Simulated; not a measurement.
**Be₂ (triplet): one geometry, many settings**

Aim: run Be₂ (triplet) at one geometry under a spread of methods and options, and see what each costs and gives.

Method: the settings change from run to run; program: unnamed code, Gaussian basis.

18 further runs of the same task are left out: 2 for a mislabelled method, 6 that didn't finish, 10 set aside as unsound or not needed.

## (1) The geometry

The geometry is a PBE0/def2-TZVPD stationary point (not a proven minimum) of the parent state, kept for this charge and spin.

2 atoms, charge 0, spin multiplicity 3.

Atoms are counted from 1 here; the program's logs count them from 0.

No contacts short enough for the rule that draws bonds.

As a file:

```xyz
2

Be    0.0000    0.0000    0.0000
Be    0.0000    0.0000    2.0244
```

## (2) HF/pcseg-2

in.yaml

```yaml
crystal:
  periodic: [false, false, false]
  atoms:
    - {symbol: Be, position_ang: [0.000000, 0.000000, 0.000000]}
    - {symbol: Be, position_ang: [0.000000, 0.000000, 2.024400]}
basis:
  gaussian: {orbitals: pcseg-2}
magnetization: {spin_polarized: false, initial_magnetization: 2}
hamiltonian: {xc: hf}
output: {orbitals: {seedname: orbitals}}
```

Command:

```bash
$ dft run in.yaml --threads 1 --pin off --events-out ev --progress --plain --max-ram 2393MiB
```

The log of the run:

```text
Functional definition: HF
  name "HF"
  cite "Fock, Z. Phys. 61, 126 (1930) doi:10.1007/BF01340294"
  parent pbe
  exchange = exact_x
  correlation = 0
304 factors; their error is unknown
mean field evaluation 1: about -791.4628 eV, gradient 5.6e0 eV
mean field evaluation 2: about -791.9108 eV, gradient 1.7e0 eV
mean field evaluation 4: about -791.9425 eV, gradient 9.5e-2 eV
mean field evaluation 8: about -791.9704 eV, gradient 5.3e-6 eV
mean field evaluation 16: about -792.8335 eV, gradient 3.2e-2 eV
mean field evaluation 32: about -791.9704 eV, gradient 2.6e-4 eV
mean field evaluation 64: about -791.9703 eV, gradient 2.2e-2 eV
mean field -792.82456270 eV, -29.1357652833 hartree, gradient 6.8e-6 eV, S^2 2.000000; 3 other end points of the search recorded, 0 dependent functions left out
reference -792.82456270 eV, -29.1357652833 hartree; 5, 3 occupied and 25, 27 virtual orbitals, 304 factors
Total energy: -792.82456270 eV, -29.1357652833 hartree
```

It took 0.9 s on 1 thread of Intel Xeon at 2.50GHz, shared host.

## (3) CASCI(2,3)/def2-SVP

in.yaml

```yaml
crystal:
  periodic: [false, false, false]
  atoms:
    - {symbol: Be, position_ang: [0.000000, 0.000000, 0.000000]}
    - {symbol: Be, position_ang: [0.000000, 0.000000, 2.024400]}
basis:
  gaussian: {orbitals: def2-SVP}
magnetization: {spin_polarized: false, initial_magnetization: 2}
correlation: {active_space: {window: {electrons: 2, orbitals: 3}, fixed_orbitals: true}}
output: {forces: true}
```

Same command.

The log of the run:

```text
Functional definition: HF
  name "HF"
  cite "Fock, Z. Phys. 61, 126 (1930) doi:10.1007/BF01340294"
  parent pbe
  exchange = exact_x
  correlation = 0
256 factors; integrals over basis functions are off by at most 1.9e-4 eV
mean field evaluation 1: about -790.5938 eV, gradient 5.3e0 eV
mean field evaluation 2: about -790.7077 eV, gradient 5.6e0 eV
mean field evaluation 4: about -791.2235 eV, gradient 4.8e-1 eV
mean field evaluation 8: about -791.2244 eV, gradient 9.7e-2 eV
mean field evaluation 16: about -791.3401 eV, gradient 7.8e-1 eV
mean field evaluation 32: about -792.1254 eV, gradient 1.0e-6 eV
mean field evaluation 64: about -792.1424 eV, gradient 1.1e0 eV
mean field -792.12538014 eV, -29.1100707984 hartree, gradient 1.1e-6 eV, S^2 2.000000; 7 other end points of the search recorded, 0 dependent functions left out
reference -792.12538014 eV, -29.1100707984 hartree; 5, 3 occupied and 13, 15 virtual orbitals, 256 factors
state -792.12538014 eV, -29.1100707984 hartree
the calculation of the forces begins
WARN: the results are in doubt because the space or a class takes a part of the degenerate orbitals at 0.6845 eV
Total energy: -792.12538014 eV, -29.1100707984 hartree
Atom 0 at     0.000000     0.000000     0.000000 Å, force     0.000000     0.000000    -1.332326 eV/Å
Atom 1 at     0.000000     0.000000     2.024400 Å, force     0.000000    -0.000000     1.332326 eV/Å
Dipole moment:    -0.000000    -0.000000     0.000000 e Å
In doubt: the space or a class takes a part of the degenerate orbitals at 0.6845 eV
```

It took 1 s on 1 thread of Intel Xeon at 2.50GHz, shared host.

From the report: 2 determinants; active occupations 1.00, 1.00, 0.00. With so small a space the active step adds no correlation: the energy is the mean field's. The program marks this result as in doubt; its last lines say why.

## (4) BCCD/STO-3G

in.yaml

```yaml
crystal:
  periodic: [false, false, false]
  atoms:
    - {symbol: Be, position_ang: [0.000000, 0.000000, 0.000000]}
    - {symbol: Be, position_ang: [0.000000, 0.000000, 2.024400]}
basis:
  gaussian: {orbitals: STO-3G}
magnetization: {spin_polarized: false, initial_magnetization: 2}
hamiltonian: {xc: {name: PBE0}}
correlation: {method: bccd, electrons: outside_noble_gas, diis_vectors: 2}
```

Launched as before.

The log of the run:

```text
Functional definition: PBE0
  name "PBE0"
  cite "Adamo & Barone, J. Chem. Phys. 110, 6158 (1999) doi:10.1063/1.478522"
  cite "Perdew, Burke & Ernzerhof, Phys. Rev. Lett. 77, 3865 (1996) doi:10.1103/PhysRevLett.77.3865"
  parent pbe
  parameter a = 0.25
  parameter kappa = 0.804
  parameter beta = 0.06672455060314922
  exchange = (1 - a)*pbe_x(kappa = kappa, mu = beta*pi^2/3) + a*exact_x
  correlation = pbe_c(beta = beta)
117 factors; integrals over basis functions are off by at most 2.7e-3 eV
mean field evaluation 1: about -784.4360 eV, gradient 1.7e0 eV
mean field evaluation 2: about -784.4986 eV, gradient 1.6e0 eV
mean field evaluation 4: about -784.5397 eV, gradient 1.9e-1 eV
mean field evaluation 8: about -784.5401 eV, gradient 2.3e-4 eV
mean field evaluation 16: about -784.5696 eV, gradient 2.9e-1 eV
mean field evaluation 32: about -784.4360 eV, gradient 1.7e0 eV
mean field -784.81263901 eV, -28.8413325187 hartree, gradient 4.0e-7 eV, S^2 2.000000; 4 other end points of the search recorded, 0 dependent functions left out
mean field evaluation 64: about -780.7494 eV, gradient 1.1e-3 eV
2 core orbitals not correlated: weight in the atoms' cores, before any rotation towards them, 1.000 or more for the frozen orbitals, at most 0.000 for the correlated occupied ones
reference -781.58035164 eV, -28.7225481485 hartree; 3, 1 occupied and 5, 7 virtual orbitals, 117 factors
second order -0.47868463 eV of doubles, -0.01870139 eV of singles
cycle   1  -0.69854486 eV  change   -2.0e-1 eV  update   5.5e-2
cycle   2  -0.85460161 eV  change   -1.6e-1 eV  update   2.8e-2
cycle   3  -0.87789118 eV  change   -2.3e-2 eV  update   9.7e-3
cycle   4  -0.88252395 eV  change   -4.6e-3 eV  update   2.8e-3
cycle   5  -0.88448688 eV  change   -2.0e-3 eV  update   1.6e-3
cycle   6  -0.88361515 eV  change    8.7e-4 eV  update   5.9e-4
cycle   7  -0.88339410 eV  change    2.2e-4 eV  update   3.0e-4
cycle   8  -0.88367577 eV  change   -2.8e-4 eV  update   1.6e-4
cycle   9  -0.88378373 eV  change   -1.1e-4 eV  update   6.0e-5
cycle  10  -0.88384859 eV  change   -6.5e-5 eV  update   3.4e-5
cycle  11  -0.88384433 eV  change    4.3e-6 eV  update   1.1e-5
cycle  12  -0.88384170 eV  change    2.6e-6 eV  update   6.0e-6
cycle  13  -0.88384391 eV  change   -2.2e-6 eV  update   3.0e-6
cycle  14  -0.88384551 eV  change   -1.6e-6 eV  update   1.7e-6
Total energy: -782.46419715 eV, -28.7550288718 hartree
```

Wall time 2.9 s (1 thread of Intel Xeon at 2.50GHz, shared host).

From the report: correlation -0.8838 eV; largest double amplitude 0.11.

## (5) BCCD on ROHF/aug-cc-pVDZ

in.yaml

```yaml
crystal:
  periodic: [false, false, false]
  atoms:
    - {symbol: Be, position_ang: [0.000000, 0.000000, 0.000000]}
    - {symbol: Be, position_ang: [0.000000, 0.000000, 2.024400]}
basis:
  gaussian: {orbitals: aug-cc-pVDZ, fitting: {mean_field: def2-universal-jkfit}}
magnetization: {spin_polarized: false, initial_magnetization: 2}
correlation: {method: bccd, electrons: outside_noble_gas, diis_vectors: 12}
accuracy: high
output: {forces: true}
```

Same command.

The log of the run:

```text
Functional definition: HF
  name "HF"
  cite "Fock, Z. Phys. 61, 126 (1930) doi:10.1007/BF01340294"
  parent pbe
  exchange = exact_x
  correlation = 0
102 factors; integrals over basis functions are off by at most 4.4e-1 eV
mean field evaluation 1: about -791.0802 eV, gradient 6.6e0 eV
mean field evaluation 2: about -792.0933 eV, gradient 2.0e0 eV
mean field evaluation 4: about -792.1421 eV, gradient 9.4e-2 eV
mean field evaluation 8: about -792.1423 eV, gradient 2.9e-3 eV
mean field evaluation 16: about -792.1423 eV, gradient 3.3e-7 eV
mean field evaluation 32: about -792.4852 eV, gradient 4.1e0 eV
mean field evaluation 64: about -783.3633 eV, gradient 1.4e-1 eV
mean field evaluation 96: about -792.9972 eV, gradient 2.3e-1 eV
mean field evaluation 128: about -781.3780 eV, gradient 1.6e0 eV
mean field evaluation 160: about -790.0689 eV, gradient 1.7e-1 eV
mean field evaluation 192: about -790.0702 eV, gradient 1.5e-2 eV
mean field evaluation 224: about -790.0703 eV, gradient 5.7e-3 eV
mean field -793.00035155 eV, -29.1422254043 hartree, gradient 1.3e-8 eV, S^2 2.000000; 16 other end points of the search recorded, 0 dependent functions left out
mean field evaluation 256: about -792.5645 eV, gradient 1.8e-1 eV
mean field evaluation 288: about -792.5661 eV, gradient 7.7e-4 eV
determinant -793.00035155 eV, -29.1422254043 hartree, with singles and doubles -794.40135235 eV, -29.1937112344 hartree
determinant -792.14229924 eV, -29.1106925639 hartree, with singles and doubles -794.25929855 eV, -29.1884908535 hartree
determinant -790.49865762 eV, -29.0502898482 hartree, with singles and doubles -792.55896806 eV, -29.1260048605 hartree
determinant -790.07025712 eV, -29.0345464201 hartree, with singles and doubles -792.39555161 eV, -29.1199994167 hartree
determinant -786.37755649 eV, -28.8988421750 hartree, with singles and doubles -788.51461680 eV, -28.9773776930 hartree
determinant -783.36399485 eV, -28.7880958275 hartree, with singles and doubles -785.45046241 eV, -28.8647720960 hartree
determinant -793.00035155 eV, -29.1422254043 hartree, with singles and doubles -794.39127526 eV, -29.1933409082 hartree
determinant -792.14229924 eV, -29.1106925639 hartree, with singles and doubles -794.22438358 eV, -29.1872077518 hartree
2 core orbitals not correlated: weight in the atoms' cores, before any rotation towards them, 1.000 or more for the frozen orbitals, at most 0.000 for the correlated occupied ones
reference -793.00035155 eV, -29.1422254043 hartree; 3, 1 occupied and 41, 43 virtual orbitals, 102 factors
second order -0.90633581 eV of doubles, -0.01510597 eV of singles
cycle   1  -1.39336453 eV  change   -2.4e-3 eV  update   3.0e-3
cycle   2  -1.39166118 eV  change    1.7e-3 eV  update   1.3e-3
cycle   3  -1.39160983 eV  change    5.1e-5 eV  update   4.8e-4
cycle   4  -1.39178869 eV  change   -1.8e-4 eV  update   1.5e-4
cycle   5  -1.39184667 eV  change   -5.8e-5 eV  update   5.5e-5
cycle   6  -1.39186374 eV  change   -1.7e-5 eV  update   2.0e-5
cycle   7  -1.39186859 eV  change   -4.8e-6 eV  update   6.9e-6
cycle   8  -1.39186897 eV  change   -3.8e-7 eV  update   2.9e-6
cycle   9  -1.39186901 eV  change   -3.5e-8 eV  update   1.3e-6
cycle  10  -1.39186909 eV  change   -8.1e-8 eV  update   5.9e-7
cycle  11  -1.39186898 eV  change    1.1e-7 eV  update   2.6e-7
cycle  12  -1.39186895 eV  change    3.3e-8 eV  update   1.1e-7
cycle  13  -1.39186896 eV  change   -7.9e-9 eV  update   4.8e-8
cycle  14  -1.39186895 eV  change    1.9e-9 eV  update   2.4e-8
cycle  15  -1.39186900 eV  change   -4.6e-8 eV  update   3.5e-8
cycle  16  -1.39186902 eV  change   -2.3e-8 eV  update   1.3e-8
cycle  17  -1.39186903 eV  change   -6.4e-9 eV  update   4.2e-9
cycle  18  -1.39186903 eV  change   -1.6e-9 eV  update   1.5e-9
cycle  19  -1.39186903 eV  change  -1.9e-10 eV  update  5.8e-10
cycle  20  -1.39186903 eV  change   1.2e-13 eV  update  3.3e-10
the calculation of the forces begins
Total energy: -794.39222058 eV, -29.1933756478 hartree
Atom 0 at     0.000000     0.000000     0.000000 Å, force    -0.000000     0.000000    -1.065632 eV/Å
Atom 1 at     0.000000     0.000000     2.024400 Å, force     0.000000    -0.000000     1.065632 eV/Å
Dipole moment:    -0.000000     0.000000     0.000000 e Å
```

Wall time 9 s (1 thread of Intel Xeon at 2.50GHz, shared host).

From the report: correlation -1.3919 eV; largest double amplitude 0.06.

## (6) BCCD(T) on ROHF/aug-cc-pVDZ

in.yaml

```yaml
crystal:
  periodic: [false, false, false]
  atoms:
    - {symbol: Be, position_ang: [0.000000, 0.000000, 0.000000]}
    - {symbol: Be, position_ang: [0.000000, 0.000000, 2.024400]}
basis:
  gaussian: {orbitals: aug-cc-pVDZ}
magnetization: {spin_polarized: false, initial_magnetization: 2}
correlation: {method: bccd_t, electrons: outside_noble_gas, diis_vectors: 4}
```

Launched as before.

The log of the run:

```text
Functional definition: HF
  name "HF"
  cite "Fock, Z. Phys. 61, 126 (1930) doi:10.1007/BF01340294"
  parent pbe
  exchange = exact_x
  correlation = 0
420 factors; integrals over basis functions are off by at most 1.0e-3 eV
mean field evaluation 1: about -790.9642 eV, gradient 6.6e0 eV
mean field evaluation 2: about -791.0073 eV, gradient 6.8e0 eV
mean field evaluation 4: about -792.1365 eV, gradient 6.5e-1 eV
mean field evaluation 8: about -792.1423 eV, gradient 2.7e-2 eV
mean field evaluation 16: about -792.1423 eV, gradient 6.0e-4 eV
mean field evaluation 32: about -792.9985 eV, gradient 1.7e-1 eV
mean field evaluation 64: about -790.9642 eV, gradient 6.6e0 eV
mean field evaluation 96: about -786.5061 eV, gradient 1.1e0 eV
mean field evaluation 128: about -792.9405 eV, gradient 6.1e-1 eV
mean field evaluation 160: about -792.9749 eV, gradient 1.0e0 eV
mean field evaluation 192: about -763.6270 eV, gradient 1.0e1 eV
mean field evaluation 224: about -787.2887 eV, gradient 3.5e-2 eV
mean field evaluation 256: about -790.0703 eV, gradient 8.1e-4 eV
mean field evaluation 288: about -790.4995 eV, gradient 1.8e-2 eV
mean field evaluation 320: about -790.0703 eV, gradient 1.3e-3 eV
mean field evaluation 352: about -792.1423 eV, gradient 7.9e-5 eV
mean field evaluation 384: about -790.4995 eV, gradient 6.0e-4 eV
mean field -792.99999355 eV, -29.1422122483 hartree, gradient 2.1e-6 eV, S^2 2.000000; 16 other end points of the search recorded, 0 dependent functions left out
mean field evaluation 416: about -792.6300 eV, gradient 5.2e-1 eV
mean field evaluation 448: about -791.8536 eV, gradient 4.2e0 eV
mean field evaluation 480: about -792.5661 eV, gradient 2.1e-4 eV
determinant -792.99999355 eV, -29.1422122483 hartree, with singles and doubles -794.40158634 eV, -29.1937198331 hartree
determinant -792.14230346 eV, -29.1106927187 hartree, with singles and doubles -794.25876355 eV, -29.1884711925 hartree
determinant -790.49952207 eV, -29.0503216163 hartree, with singles and doubles -792.55767348 eV, -29.1259572854 hartree
determinant -790.07029471 eV, -29.0345478017 hartree, with singles and doubles -792.39487789 eV, -29.1199746580 hartree
determinant -786.37916737 eV, -28.8989013739 hartree, with singles and doubles -788.51345920 eV, -28.9773351521 hartree
determinant -783.36377979 eV, -28.7880879244 hartree, with singles and doubles -785.44683871 eV, -28.8646389278 hartree
determinant -792.99999355 eV, -29.1422122483 hartree, with singles and doubles -794.39036062 eV, -29.1933072955 hartree
determinant -792.14230346 eV, -29.1106927187 hartree, with singles and doubles -794.22296434 eV, -29.1871555958 hartree
2 core orbitals not correlated: weight in the atoms' cores, before any rotation towards them, 1.000 or more for the frozen orbitals, at most 0.000 for the correlated occupied ones
reference -792.99999355 eV, -29.1422122483 hartree; 3, 1 occupied and 41, 43 virtual orbitals, 420 factors
second order -0.90923621 eV of doubles, -0.01511056 eV of singles
cycle   1  -1.39278354 eV  change   -2.4e-3 eV  update   3.0e-3
cycle   2  -1.39110240 eV  change    1.7e-3 eV  update   1.3e-3
cycle   3  -1.39105793 eV  change    4.4e-5 eV  update   4.8e-4
cycle   4  -1.39123423 eV  change   -1.8e-4 eV  update   1.5e-4
cycle   5  -1.39129370 eV  change   -5.9e-5 eV  update   5.5e-5
cycle   6  -1.39131022 eV  change   -1.7e-5 eV  update   2.0e-5
cycle   7  -1.39131486 eV  change   -4.6e-6 eV  update   8.0e-6
cycle   8  -1.39131596 eV  change   -1.1e-6 eV  update   3.5e-6
perturbative correction -0.03632088 eV, -0.0013347677 hartree
Total energy: -794.42763039 eV, -29.1946769343 hartree
```

Wall time 13 s (1 thread of Intel Xeon at 2.50GHz, shared host).

From the report: correlation -1.4276 eV; largest double amplitude 0.06.

## (7) The runs in one table

Where basis and cores are those of an earlier FCI/aug-cc-pVDZ run (-794.4458 eV), and the state is the same kind, the miss against it is given. † marks a result that the program doubts.

| level | correlated | functions | energy (eV) | from FCI (meV) | time |
| --- | --- | --- | --- | --- | --- |
| HF/pcseg-2 |  | 30 | -792.8246 |  | 0.9 s |
| CASCI(2,3)/def2-SVP † |  | 18 | -792.1254 |  | 1 s |
| BCCD/STO-3G (on PBE0 orbitals) | outside noble gas | 10 | -782.4642 |  | 2.9 s |
| BCCD on ROHF/aug-cc-pVDZ | outside noble gas | 46 | -794.3922 | 53.5 | 9 s |
| BCCD(T) on ROHF/aug-cc-pVDZ | outside noble gas | 46 | -794.4276 | 18.1 | 13 s |

## (8) Outcome

| quantity | value |
| --- | --- |
| runs | 5 |
| quickest | HF/pcseg-2, 0.9 s |
| slowest | BCCD(T) on ROHF/aug-cc-pVDZ, 13 s |

What this shows: Total energies in different bases, with other cores or another treatment of relativity can't be set against each other. BCCD(T) on ROHF/aug-cc-pVDZ took 14 times as long as HF/pcseg-2; the jobs differ in more than the method. Among the correlated runs with a miss given, it spans +18 to +54 meV.
